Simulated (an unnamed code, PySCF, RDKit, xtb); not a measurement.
# Isomers of C2H2Cl2, a sample narrowed down, part 2 of 2

Which of a sample of isomers of C2H2Cl2 is the most stable in the gas at 298.15 K, and what are its properties? The sample is small against all isomers, and the most stable one of this formula need not be in it.

xtb, the unnamed code and PySCF; isolated molecules. The steps go on from the part before.

**13. Frequencies after a tight-binding relaxation (GFN2-xTB)**

Contents of start.xyz:

```xyz
6
c252a
C      0.595022    -0.087779    -1.333894
C      1.755224     0.530847    -1.624817
Cl     0.452273    -1.466758    -0.309142
Cl     3.297500     0.050158    -1.022824
H     -0.352550     0.277841    -1.757159
H      1.767401     1.408193    -2.288772
```

Launch:

```bash
$ xtb start.xyz --gfn 2 --ohess tight
```

Output (excerpt; [...] marks lines left out):

```text
* xtb version 6.7.1
[...]
          :  # basis functions                  30          :
[...]
          :  # electrons                        24          :
[...]
          :  Hamiltonian                  GFN2-xTB          :
[...]
          :  net charge                          0          :
          :  unpaired electrons                  0          :
[...]
   *** convergence criteria satisfied after 11 iterations ***
[...]
   *** GEOMETRY OPTIMIZATION CONVERGED AFTER 5 ITERATIONS ***
[...]
   *** convergence criteria satisfied after 3 iterations ***
[...]
         ::                     SUMMARY                     ::
         :::::::::::::::::::::::::::::::::::::::::::::::::::::
         :: total energy             -14.366865031723 Eh    ::
         :: gradient norm              0.000205584063 Eh/a0 ::
         :: HOMO-LUMO gap              4.202082706256 eV    ::
         ::.................................................::
         :: SCC energy               -14.467248644041 Eh    ::
         :: -> isotropic ES            0.006696488615 Eh    ::
         :: -> anisotropic ES          0.000149140548 Eh    ::
         :: -> anisotropic XC          0.004563588775 Eh    ::
         :: -> dispersion             -0.003784830568 Eh    ::
         :: repulsion energy           0.100383612318 Eh    ::
         :: add. restraining           0.000000000000 Eh    ::
         :: total charge              -0.000000000000 e     ::
         :::::::::::::::::::::::::::::::::::::::::::::::::::::
[...]
        12        2.0000           -0.4045613             -11.0087 (HOMO)
        13                         -0.2501374              -6.8066 (LUMO)
[...]
     #   Z          covCN         q      C6AA      α(0)
     1   6          2.841     0.036    27.188     8.545
     2   6          2.841     0.036    27.188     8.545
     3  17          0.944    -0.122   102.945    15.522
     4  17          0.944    -0.122   102.945    15.522
     5   1          0.926     0.086     1.921     2.167
     6   1          0.926     0.086     1.921     2.167
[...]
          | TOTAL ENERGY              -14.366865031749 Eh   |
          | TOTAL ENTHALPY            -14.329112065266 Eh   |
          | TOTAL FREE ENERGY         -14.362305352155 Eh   |
          | GRADIENT NORM               0.000206747805 Eh/α |
[...]
```

**14. Electronic excitations (TD-PBE0/def2-SVPD)**

An in-house driver calls PySCF's response routines at TD-PBE0/def2-SVPD; it has no typed input.

Output:

```text
coarse grid: 6664 points
cycle   1  E = -996.9452997091  dE =  3.851e-01  |g| = 1.973e-01  |ddm| = 3.883e+00
cycle   2  E = -996.9435354099  dE =  1.764e-03  |g| = 2.217e-01  |ddm| = 1.133e+00
cycle   3  E = -996.9571170813  dE = -1.358e-02  |g| = 4.715e-02  |ddm| = 5.668e-01
cycle   4  E = -996.9576941254  dE = -5.770e-04  |g| = 9.532e-03  |ddm| = 8.103e-02
cycle   5  E = -996.9577181162  dE = -2.399e-05  |g| = 2.025e-03  |ddm| = 2.814e-02
cycle   6  E = -996.9577192203  dE = -1.104e-06  |g| = 4.599e-04  |ddm| = 6.959e-03
final grid: 56656 points
cycle   7  E = -997.0601467267  dE = -9.140e-06  |g| = 3.838e-03  |ddm| = 4.363e-02
cycle   8  E = -997.0601446490  dE =  2.078e-06  |g| = 4.749e-03  |ddm| = 1.847e-02
cycle   9  E = -997.0601507605  dE = -6.111e-06  |g| = 7.006e-04  |ddm| = 1.152e-02
cycle  10  E = -997.0601508973  dE = -1.369e-07  |g| = 6.432e-05  |ddm| = 1.385e-03
cycle  11  E = -997.0601508984  dE = -1.042e-09  |g| = 1.553e-05  |ddm| = 2.000e-04
cycle  12  E = -997.0601508985  dE = -7.230e-11  |g| = 3.010e-06  |ddm| = 5.082e-05
converged SCF energy = -997.0601508985

Static polarisability (au): isotropic 54.056, principal 37.906 52.871 71.391

Singlet excitations
state   eV       nm        f      main configurations
  1   5.9867    207.1   0.00070   H->L+1 0.98
  2   6.3582    195.0   0.30796   H->L 0.95
  3   6.8725    180.4   0.00004   H-1->L 0.98
  4   7.0306    176.3   0.00037   H->L+2 0.98
  5   7.0405    176.1   0.00000   H-2->L 0.99
  6   7.2122    171.9   0.00000   H->L+3 0.96
  7   7.7144    160.7   0.00169   H-1->L+1 0.94
  8   7.9033    156.9   0.00000   H->L+4 0.98

Triplet excitations (Tamm-Dancoff, eV): 3.8150 5.4773 6.7049
```

The roots found:

| excited state | energy (eV) | strength |
| --- | --- | --- |
| 1 | 5.987 | 0.0007 |
| 2 | 6.358 | 0.3080 |
| 3 | 6.872 | 0.0000 |
| 4 | 7.031 | 0.0004 |
| 5 | 7.040 | 0.0000 |
| 6 | 7.212 | 0.0000 |
| 7 | 7.714 | 0.0017 |
| 8 | 7.903 | 0.0000 |

**15. NMR shieldings (GIAO PBE0/pcSseg-1)**

An in-house driver calls PySCF's response routines at GIAO PBE0/pcSseg-1; it has no typed input.

Output:

```text
coarse grid: 6664 points
cycle   1  E = -997.3025135945  dE =  4.179e-01  |g| = 2.191e-01  |ddm| = 2.339e+00
cycle   2  E = -997.3004292552  dE =  2.084e-03  |g| = 2.469e-01  |ddm| = 6.185e-01
cycle   3  E = -997.3160549201  dE = -1.563e-02  |g| = 5.069e-02  |ddm| = 3.689e-01
cycle   4  E = -997.3166673455  dE = -6.124e-04  |g| = 1.024e-02  |ddm| = 4.519e-02
cycle   5  E = -997.3166919351  dE = -2.459e-05  |g| = 1.723e-03  |ddm| = 1.034e-02
cycle   6  E = -997.3166925715  dE = -6.364e-07  |g| = 4.673e-04  |ddm| = 2.467e-03
final grid: 56656 points
cycle   7  E = -997.3390438154  dE = -1.823e-05  |g| = 5.026e-03  |ddm| = 1.383e-02
cycle   8  E = -997.3390418154  dE =  2.000e-06  |g| = 5.106e-03  |ddm| = 7.980e-03
cycle   9  E = -997.3390482369  dE = -6.421e-06  |g| = 1.277e-03  |ddm| = 5.694e-03
cycle  10  E = -997.3390486028  dE = -3.660e-07  |g| = 1.146e-04  |ddm| = 1.573e-03
cycle  11  E = -997.3390486061  dE = -3.262e-09  |g| = 1.814e-05  |ddm| = 1.551e-04
cycle  12  E = -997.3390486062  dE = -7.913e-11  |g| = 5.038e-06  |ddm| = 2.105e-05
converged SCF energy = -997.3390486062

GIAO shielding tensors (ppm)
atom      isotropic    diamagn.    paramagn.     s11        s22        s33       span
  0 C       47.456     253.039    -205.583    -55.704     78.014    120.057    175.761
  1 C       47.456     252.025    -204.570    -55.703     78.013    120.058    175.761
  2 Cl     734.164    1146.421    -412.257    488.869    805.730    907.894    419.025
  3 Cl     734.164    1145.119    -410.955    488.872    805.730    907.890    419.018
  4 H       24.827      29.129      -4.303     20.745     26.507     27.228      6.483
  5 H       24.827      27.484      -2.657     20.745     26.507     27.228      6.483
```

Isotropic shieldings, averaged over atoms that the bond graph makes equivalent (absolute, not shifts):

| atoms | shielding (ppm) |
| --- | --- |
| C1, C2 | 47.5 |
| Cl3, Cl4 | 734.2 |
| H5, H6 | 24.83 |

**16. The cation at the same geometry (PBE0/def2-TZVPD)**

Contents of input.yaml:

```yaml
basis:
  gaussian:
    orbitals: def2-TZVPD
crystal:
  periodic: [false, false, false]
  atoms:
    - {symbol: C, position_ang: [0.595022, -0.087779, -1.333894]}
    - {symbol: C, position_ang: [1.755224, 0.530847, -1.624817]}
    - {symbol: Cl, position_ang: [0.452273, -1.466758, -0.309142]}
    - {symbol: Cl, position_ang: [3.297500, 0.050158, -1.022824]}
    - {symbol: H, position_ang: [-0.352550, 0.277841, -1.757159]}
    - {symbol: H, position_ang: [1.767401, 1.408193, -2.288772]}
total_charge: 1
magnetization:
  spin_polarized: true
  initial_magnetization: 1
hamiltonian:
  xc: {name: PBE0}
```

Launch:

```bash
$ dft run input.yaml --threads 4 --pin off --max-ram 8700MiB --events-out events.jsonl --progress --plain --runs-dir runs
```

Output:

```text
Warning: RAYON_NUM_THREADS=4 ignored (pool sized by the plan → 4); use --threads N
[... 2 set-up lines as earlier in the session ...]
  parameter a = 0.25
  parameter kappa = 0.804
  parameter beta = 0.06672455060314922
  exchange = (1 - a)*pbe_x(kappa = kappa, mu = beta*pi^2/3) + a*exact_x
  correlation = pbe_c(beta = beta)
1066 factors; their error is unknown
mean field evaluation 1: about -27123.9561 eV, gradient 4.2e1 eV
mean field evaluation 2: about -27109.7719 eV, gradient 6.4e1 eV
mean field evaluation 4: about -27132.3091 eV, gradient 2.3e0 eV
mean field evaluation 8: about -27132.3829 eV, gradient 2.7e-1 eV
mean field evaluation 16: about -27132.3832 eV, gradient 1.6e-4 eV
mean field -27132.38319185 eV, -997.0966913107 hartree, gradient 3.4e-5 eV, S^2 0.753927; 0 other end points of the search recorded, 0 dependent functions left out
reference -27132.38322975 eV, -997.0966927033 hartree; 24, 23 occupied and 160, 161 virtual orbitals, 1066 factors
Total energy: -27132.38322975 eV, -997.0966927033 hartree
```

Run time: 3.3 s. Hardware: 4 threads of Arm Neoverse V1, shared host; peak memory 0.52 GiB.

Difference from the parent: 9.56 eV.

**17. The anion at the same geometry (PBE0/def2-TZVPD)**

Changes to input.yaml since step 16:

```diff
@@ -1,4 +1 @@
-basis:
-  gaussian:
-    orbitals: def2-TZVPD
 crystal:
@@ -12,3 +9,6 @@
     - {symbol: H, position_ang: [1.767401, 1.408193, -2.288772]}
-total_charge: 1
+basis:
+  gaussian:
+    orbitals: def2-TZVPD
+total_charge: -1
 magnetization:
@@ -16,2 +16,4 @@
   initial_magnetization: 1
+scf:
+  lower_state_search: off
 hamiltonian:
```

Launch:

```bash
$ dft run input.yaml --threads 4 --pin off --max-ram 8700MiB --events-out events.jsonl --progress --plain --runs-dir runs
```

Output (excerpt; [...] marks lines left out):

```text
Warning: RAYON_NUM_THREADS=4 ignored (pool sized by the plan → 4); use --threads N
[... 2 set-up lines as earlier in the session ...]
[...]
1066 factors; their error is unknown
[...]
a density is far from that of the atoms, so the factors are made again for it
1208 factors; integrals over basis functions are off by at most 7.8e-4 eV
[...]
mean field -27140.92099169 eV, -997.4104496677 hartree, gradient 2.6e-6 eV, S^2 0.751175; 0 other end points of the search recorded, 0 dependent functions left out
reference -27140.92102467 eV, -997.4104508794 hartree; 25, 24 occupied and 159, 160 virtual orbitals, 1208 factors
Total energy: -27140.92102467 eV, -997.4104508794 hartree
Checks for a lower state left out: stability, starts, cluster_reference, orbital_swaps, neighbouring_geometries, increment
```

Wall time 7.2 s (4 threads of Arm Neoverse V1, shared host); peak memory 0.52 GiB.

Parent less the species with the added electron: -1.02 eV. The extra electron isn't bound at this geometry, so the number measures the basis, not the molecule.

**18. The triplet at the same geometry (PBE0/def2-TZVPD)**

Changes to input.yaml since step 17:

```diff
@@ -10,11 +10,4 @@
 basis:
-  gaussian:
-    orbitals: def2-TZVPD
-total_charge: -1
-magnetization:
-  spin_polarized: true
-  initial_magnetization: 1
-scf:
-  lower_state_search: off
-hamiltonian:
-  xc: {name: PBE0}
+  gaussian: {orbitals: def2-TZVPD}
+magnetization: {spin_polarized: true, initial_magnetization: 2}
+hamiltonian: {xc: pbe0}
```

Launch:

```bash
$ dft run input.yaml --threads 4 --pin off --max-ram 8700MiB --events-out events.jsonl --progress --plain --runs-dir runs
```

Output (excerpt; [...] marks lines left out):

```text
Warning: RAYON_NUM_THREADS=4 ignored (pool sized by the plan → 4); use --threads N
[... 7 set-up lines as earlier in the session ...]
1066 factors; their error is unknown
mean field evaluation 1: about -27129.6275 eV, gradient 4.1e1 eV
mean field evaluation 2: about -27103.0776 eV, gradient 7.4e1 eV
mean field evaluation 4: about -27138.0769 eV, gradient 3.0e0 eV
mean field evaluation 8: about -27138.1449 eV, gradient 1.8e-1 eV
mean field evaluation 16: about -27138.1974 eV, gradient 5.2e-4 eV
mean field -27138.19739668 eV, -997.3103593969 hartree, gradient 1.7e-5 eV, S^2 2.011032; 0 other end points of the search recorded, 0 dependent functions left out
reference -27138.19744410 eV, -997.3103611397 hartree; 25, 23 occupied and 159, 161 virtual orbitals, 1066 factors
Total energy: -27138.19744410 eV, -997.3103611397 hartree
```

Run time: 3.3 s. Hardware: 4 threads of Arm Neoverse V1, shared host; peak memory 0.52 GiB.

It lies 3.74 eV above the singlet.

**19. Stability of the closed-shell solution (PBE0/def2-SVP)**

Changes to start.xyz since step 13:

```diff
@@ -1,3 +1,3 @@
 6
-c252a
+C2H2Cl2
 C      0.595022    -0.087779    -1.333894
```

Contents of job.py:

```python
# Cl/C=C\Cl
from pyscf import gto, dft

system = gto.M(
    atom='start.xyz',
    basis='def2-svp',
    verbose=3,
    charge=0,
    max_memory=6200,
)

ks = dft.RKS(system, xc='pbe0')
ks = ks.density_fit(auxbasis='def2-universal-jkfit')
ks.grids.level = 3
ks.max_cycle = 100
ks.kernel()
if not ks.converged:
    ks = ks.newton().run(ks.mo_coeff, ks.mo_occ)

e_tot = ks.e_tot
print('E = %.10f Eh' % e_tot)
mo_i, mo_e, stable_i, stable_e = ks.stability(internal=True, external=True, return_status=True)
print('stable: internal', stable_i, 'external', stable_e)
```

Launch:

```bash
$ OMP_NUM_THREADS=4 python job.py
```

Output:

```text
converged SCF energy = -997.04136308812
E = -997.0413630881 Eh
<class 'pyscf.df.df_jk.DFRKS'> wavefunction is stable in the internal stability analysis
<class 'pyscf.df.df_jk.DFRKS'> wavefunction is stable in the real -> complex stability analysis
<class 'pyscf.df.df_jk.DFRKS'> wavefunction is stable in the RHF/RKS -> UHF/UKS stability analysis
stable: internal True external True
```

**20. Summary of results**

What follows sums up all 2 parts.

```
                                                      quantity                                                                  value
                                        lowest structure found                                                Cl/C=C\Cl, singlet, C2v
                                                 next finalist                           Cl/C=C/Cl, singlet, 0.2 kcal/mol higher in G
                     share at equilibrium, among the finalists                                                                 59.8 %
                                                        funnel  2 starts, 2 minima at GFN2-xTB, 3 screening runs, 3 relaxed, 3 ranked
harmonic wavenumbers, lowest and highest (PBE-D3(BJ)/def2-SVP)                                                      158 and 3153 cm⁻¹
                           rotational constants, same geometry                                          0.3819, 0.08134, 0.06706 cm⁻¹
                               dipole moment (PBE0/def2-TZVPD)                                                                 1.86 D
                                 HOMO energy (PBE0/def2-TZVPD)                                                               -7.41 eV
                                 LUMO energy (PBE0/def2-TZVPD)                                                               -0.71 eV
                               HOMO–LUMO gap (PBE0/def2-TZVPD)                                                                6.70 eV
                         lowest excitation (TD-PBE0/def2-SVPD)                                                    5.99 eV (f = 0.001)
                  strongest of the states computed, same level                                                    6.36 eV (f = 0.308)
           lowest triplet excitation, same level, Tamm-Dancoff                                                                3.81 eV
                                    vertical ionisation energy                                                                9.56 eV
                                    vertical electron affinity                     -1.02 eV (unbound: the value depends on the basis)
                                 vertical triplet less singlet                                                               +3.74 eV
```

`Cl/C=C\Cl` comes out lowest. The next finalist is drawn with the same bonds. A measured dipole moment is 1.9 D (NIST CCCBDB Release 22 (SRD 101), experimental dipoles). The calculated dipole moment of 1.86 D is off by -0.04 D. Measured heats of formation are 4.6 kJ/mol (298.15 K; CRC Handbook of Chemistry and Physics) for c252a and 5 kJ/mol (298.15 K; CRC Handbook of Chemistry and Physics) for c599a: a difference of +0.4 kJ/mol, against +1.2 calculated. The search is not exhaustive (a finite list of starts, one conformer a finalist), so a lower isomer can't be ruled out. Only 2 drawn patterns were tried, so whole families of isomers are missing, and the result ranks this sample alone.
